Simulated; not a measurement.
**NH₃Cl (doublet): one geometry, many settings at distance N1–H4 along a hydrogen transfer = 1.012 Å**

What do other methods and options give for NH₃Cl (doublet) at this geometry, and how long do they take?

Method: the settings change from run to run; program: unnamed code, Gaussian basis.

5 further runs of the same task are left out: 5 that didn't finish.

**1. The system**

The geometry derives from fragments relaxed apart (PBE0/def2-TZVP) and kept rigid, so it is no stationary point. A hydrogen atom is moved between rigid fragments.

5 atoms, charge 0, spin multiplicity 2.

Atoms are counted from 1 here; the program's logs count them from 0.

Bond lengths: N1–H2 1.012 Å, N1–H3 1.012 Å, N1–H4 1.012 Å. Angles: H2–N1–H3 107.1°, H2–N1–H4 107.1°, H3–N1–H4 107.1°.

**2. HF/cc-pVDZ**

in.yaml

```yaml
crystal:
  periodic: [false, false, false]
  atoms:
    - {symbol: N, position_ang: [-1.812306, -0.010862, -0.016905]}
    - {symbol: H, position_ang: [-2.109585, 0.956972, -0.016905]}
    - {symbol: H, position_ang: [-2.109585, -0.413161, 0.863355]}
    - {symbol: H, position_ang: [-0.799845, -0.010861, -0.016905]}
    - {symbol: Cl, position_ang: [0.858694, -0.010861, -0.016905]}
basis:
  gaussian: {orbitals: cc-pVDZ}
magnetization: {spin_polarized: true, initial_magnetization: 1}
hamiltonian: {xc: hf}
scf: {lower_state_search: off}
output: {forces: true, orbitals: {seedname: orbitals}}
```

Command:

```console
$ dft run in.yaml --threads 1 --pin off --events-out ev --progress --plain --max-ram 2393MiB
```

Output:

```text
Functional definition: HF
  name "HF"
  cite "Fock, Z. Phys. 61, 126 (1930) doi:10.1007/BF01340294"
  parent pbe
  exchange = exact_x
  correlation = 0
these checks for a lower state are left out or cut short: stability, starts, cluster_reference, orbital_swaps, neighbouring_geometries, increment
460 factors; integrals over basis functions are off by at most 1.3e-3 eV
mean field evaluation 1: about -14029.7760 eV, gradient 1.4e1 eV
mean field evaluation 2: about -14029.7768 eV, gradient 1.4e1 eV
mean field evaluation 4: about -14030.8970 eV, gradient 2.5e0 eV
mean field evaluation 8: about -14031.1339 eV, gradient 5.2e-1 eV
mean field evaluation 16: about -14031.1632 eV, gradient 1.8e-6 eV
mean field -14031.16321070 eV, -515.6357373293 hartree, gradient 1.8e-6 eV, S^2 0.766951; 0 other end points of the search recorded, 0 dependent functions left out
the calculation of the forces begins
reference -14031.16321070 eV, -515.6357373293 hartree; 14, 13 occupied and 33, 34 virtual orbitals, 460 factors
Total energy: -14031.16321070 eV, -515.6357373293 hartree
Atom 0 at    -1.812306    -0.010862    -0.016905 Å, force    -1.711322     0.037263     0.058000 eV/Å
Atom 1 at    -2.109585     0.956972    -0.016905 Å, force     0.177232    -0.175661     0.086403 eV/Å
Atom 2 at    -2.109585    -0.413161     0.863355 Å, force     0.177232     0.151602    -0.123851 eV/Å
Atom 3 at    -0.799845    -0.010861    -0.016905 Å, force    -0.854362    -0.077385    -0.120450 eV/Å
Atom 4 at     0.858694    -0.010861    -0.016905 Å, force     2.211220     0.064182     0.099899 eV/Å
Dipole moment:    -0.081007     0.175703     0.273484 e Å
Checks for a lower state left out: stability, starts, cluster_reference, orbital_swaps, neighbouring_geometries, increment
```

Run time: 0.24 s. Hardware: 1 thread of AMD EPYC 9R45, shared host.

From the report: ⟨S²⟩ of the determinant 0.767 (pure doublet: 0.75).

**3. BCCD(T) on ROHF/def2-SVP**

Changes to in.yaml since step 2:

```diff
@@ -9,6 +9,4 @@
 basis:
-  gaussian: {orbitals: cc-pVDZ}
-magnetization: {spin_polarized: true, initial_magnetization: 1}
-hamiltonian: {xc: hf}
-scf: {lower_state_search: off}
-output: {forces: true, orbitals: {seedname: orbitals}}
+  gaussian: {orbitals: def2-SVP}
+magnetization: {spin_polarized: false, initial_magnetization: 1}
+correlation: {method: bccd_t, electrons: outside_noble_gas, diis_vectors: 1}
```

The command is unchanged.

Output (excerpt; [...] marks lines left out):

```text
Functional definition: HF
  name "HF"
  cite "Fock, Z. Phys. 61, 126 (1930) doi:10.1007/BF01340294"
  parent pbe
[...]
459 factors; integrals over basis functions are off by at most 1.6e-3 eV
[...]
mean field -14025.58308743 eV, -515.4306715813 hartree, gradient 1.8e-6 eV, S^2 0.750000; 14 other end points of the search recorded, 0 dependent functions left out
[...]
determinant -14025.58308743 eV, -515.4306715813 hartree, with singles and doubles -14034.96810488 eV, -515.7755646112 hartree
determinant -14025.15339228 eV, -515.4148805758 hartree, with singles and doubles -14034.42063109 eV, -515.7554453205 hartree
determinant -14025.10432541 eV, -515.4130774016 hartree, with singles and doubles -14034.34052062 eV, -515.7525013150 hartree
determinant -14025.58308743 eV, -515.4306715813 hartree, with singles and doubles -14034.97695119 eV, -515.7758897072 hartree
determinant -14025.15339228 eV, -515.4148805758 hartree, with singles and doubles -14034.42081644 eV, -515.7554521319 hartree
[...]
6 core orbitals not correlated: weight in the atoms' cores, before any rotation towards them, 1.000 or more for the frozen orbitals, at most 0.000 for the correlated occupied ones
reference -14025.58308743 eV, -515.4306715813 hartree; 8, 7 occupied and 33, 34 virtual orbitals, 459 factors
second order -8.44820319 eV of doubles, -0.09422192 eV of singles
cycle   1  -9.38399206 eV  change    9.9e-3 eV  update   1.4e-2
[...]
cycle  30  -9.38071460 eV  change   -8.3e-7 eV  update   1.8e-5
perturbative correction -0.19021126 eV, -0.0069901350 hartree
Total energy: -14035.15401329 eV, -515.7823966195 hartree
```

Wall time 4.2 s (1 thread of AMD EPYC 9R45, shared host).

From the report: correlation -9.5709 eV; largest double amplitude 0.03.

**4. CCSD on ROHF/cc-pVDZ**

Changes to in.yaml since step 3:

```diff
@@ -9,4 +9,6 @@
 basis:
-  gaussian: {orbitals: def2-SVP}
+  gaussian: {orbitals: cc-pVDZ}
 magnetization: {spin_polarized: false, initial_magnetization: 1}
-correlation: {method: bccd_t, electrons: outside_noble_gas, diis_vectors: 1}
+correlation: {method: ccsd, electrons: outside_noble_gas}
+accuracy: high
+scf: {lower_state_search: full}
```

Same command.

Output (excerpt; [...] marks lines left out):

```text
Functional definition: HF
  name "HF"
  cite "Fock, Z. Phys. 61, 126 (1930) doi:10.1007/BF01340294"
  parent pbe
[...]
1008 factors; integrals over basis functions are off by at most 4.1e-9 eV
[...]
mean field -14030.99057934 eV, -515.6293932437 hartree, gradient 1.4e-8 eV, S^2 0.750000; 20 other end points of the search recorded, 0 dependent functions left out
[...]
determinant -14030.99057934 eV, -515.6293932437 hartree, with singles and doubles -14040.44122033 eV, -515.9766978941 hartree
determinant -14030.52665976 eV, -515.6123445136 hartree, with singles and doubles -14039.82958244 eV, -515.9542206165 hartree
determinant -14030.47369573 eV, -515.6103981214 hartree, with singles and doubles -14039.73836995 eV, -515.9508686191 hartree
6 core orbitals not correlated: weight in the atoms' cores, before any rotation towards them, 1.000 or more for the frozen orbitals, at most 0.000 for the correlated occupied ones
reference -14030.99057934 eV, -515.6293932437 hartree; 8, 7 occupied and 33, 34 virtual orbitals, 1008 factors
second order -8.50096797 eV of doubles, -0.09736419 eV of singles
cycle   1  -9.45119639 eV  change   -5.6e-4 eV  update   6.6e-3
[...]
cycle  28  -9.46384609 eV  change   2.4e-10 eV  update  3.3e-10
Total energy: -14040.45442543 eV, -515.9771831726 hartree
```

Run time: 3.9 s. Hardware: 1 thread of AMD EPYC 9R45, shared host.

From the report: correlation -9.4638 eV; T1 0.041; largest double amplitude 0.04.

**5. CCSD(T) on UHF/cc-pVDZ**

Changes to in.yaml since step 4:

```diff
@@ -9,6 +9,6 @@
 basis:
-  gaussian: {orbitals: cc-pVDZ}
-magnetization: {spin_polarized: false, initial_magnetization: 1}
-correlation: {method: ccsd, electrons: outside_noble_gas}
-accuracy: high
-scf: {lower_state_search: full}
+  gaussian: {orbitals: cc-pVDZ, point_charges: [{charge: -1.00, position_ang: [5.053, 0.284, -0.619]}]}
+magnetization: {spin_polarized: true, initial_magnetization: 1}
+hamiltonian: {pseudopotentials: {relativity: scalar}}
+correlation: {method: ccsd_t, electrons: all}
+output: {forces: true}
```

The command is unchanged.

Output (excerpt; [...] marks lines left out):

```text
Functional definition: HF
  name "HF"
  cite "Fock, Z. Phys. 61, 126 (1930) doi:10.1007/BF01340294"
  parent pbe
[...]
459 factors; integrals over basis functions are off by at most 1.3e-3 eV
[...]
mean field -14065.82888581 eV, -516.9096773924 hartree, gradient 2.9e-6 eV, S^2 0.763500; 11 other end points of the search recorded, 0 dependent functions left out
determinant -14065.82888581 eV, -516.9096773924 hartree, with singles and doubles -14075.26748502 eV, -517.2565395156 hartree
determinant -14065.31165082 eV, -516.8906693569 hartree, with singles and doubles -14074.69668722 eV, -517.2355630832 hartree
determinant -14065.26520782 eV, -516.8889626082 hartree, with singles and doubles -14074.63012566 eV, -517.2331169912 hartree
reference -14065.82888581 eV, -516.9096773924 hartree; 14, 13 occupied and 33, 34 virtual orbitals, 459 factors
second order -8.59973287 eV of doubles, -0.00000000 eV of singles
cycle   1  -9.43884707 eV  change   -2.5e-4 eV  update   3.1e-3
[...]
cycle  19  -9.44153450 eV  change   -2.1e-7 eV  update   2.5e-7
perturbative correction -0.17957936 eV, -0.0065994199 hartree
[...]
Total energy: -14075.44999968 eV, -517.2632468056 hartree
Relativity: scalar
Atom 0 at    -1.812306    -0.010862    -0.016905 Å, force    -2.073928    -0.511635    -0.752069 eV/Å
Atom 1 at    -2.109585     0.956972    -0.016905 Å, force     0.009506     0.562855     0.199704 eV/Å
Atom 2 at    -2.109585    -0.413161     0.863355 Å, force    -0.006162    -0.049283     0.595378 eV/Å
Atom 3 at    -0.799845    -0.010861    -0.016905 Å, force     0.306695    -0.102275    -0.183877 eV/Å
Atom 4 at     0.858694    -0.010861    -0.016905 Å, force     1.823891     0.104581     0.122509 eV/Å
Dipole moment:     0.031578     0.166755     0.242748 e Å
```

Wall time 13 s (1 thread of AMD EPYC 9R45, shared host); peak memory 0.26 GiB.

From the report: ⟨S²⟩ of the determinant 0.763 (pure doublet: 0.75); correlation -9.6211 eV; T1 0.014; largest double amplitude 0.03.

**6. The runs in one table**

Where basis and cores are those of an earlier UCCSDT(Q)/cc-pVDZ run (-14040.6765 eV), and the state is the same kind, the miss against it is given.

```csv
level,correlated,functions,energy (eV),from UCCSDT(Q) (meV),time
HF/cc-pVDZ,,47,-14031.1632,9513.3,0.24 s
BCCD(T) on ROHF/def2-SVP,outside noble gas,47,-14035.1540,,4.2 s
CCSD on ROHF/cc-pVDZ,outside noble gas,47,-14040.4544,222.1,3.9 s
"CCSD(T) on UHF/cc-pVDZ (beside a point charge, relativity set)",all,47,-14075.4500,,13 s
```

**7. Summary of results**

| quantity | value |
| --- | --- |
| runs | 4 |
| quickest | HF/cc-pVDZ, 0.24 s |
| slowest | CCSD(T) on UHF/cc-pVDZ (beside a point charge, relativity set), 13 s |

**Reading.** Total energies in different bases, with other cores or another treatment of relativity can't be set against each other. CCSD(T) on UHF/cc-pVDZ (beside a point charge, relativity set) took 52 times as long as HF/cc-pVDZ; the jobs differ in more than the method. Hartree-Fock, CASSCF and CASCI lack dynamic correlation by design.
